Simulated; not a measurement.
Chalcopyrite CdSnP2, treated with PBEsol (PAW).

Run with plane-wave cutoff 520 eV, 8×8×8 k mesh, Fermi–Dirac smearing 0.01 eV, scalar-relativistic PAW data made under PBE.

The cell is scaled about its equilibrium volume (c/a stays at 1.963):

Shape and atoms are relaxed at each volume.

```csv
V (Å³/atom),P (GPa),direct gap at Γ (eV)
24.052,2.90,0.537
24.554,1.36,0.445
25.055,-0.02,0.355
25.556,-1.24,0.268
26.057,-2.34,0.183
```

A straight line through the gaps at Γ against ln V gives a volume deformation potential dE_g(Γ)/d ln V of -4.4 eV: the gap at Γ widens under compression.

Measured, for comparison: band gap 1.17 eV (temperature not stated, not corrected to a static lattice, direct or pseudo-direct at Γ; as tabulated in Ghosh et al. (2024), arXiv:2401.16805).

Note: the relaxation could not lower the start's symmetry, so the cell can be a saddle point above a distorted one; the bulk modulus comes from volumes at which shape and atoms were relaxed.

Spin–orbit coupling is not included.

The program is an electronic-structure code.
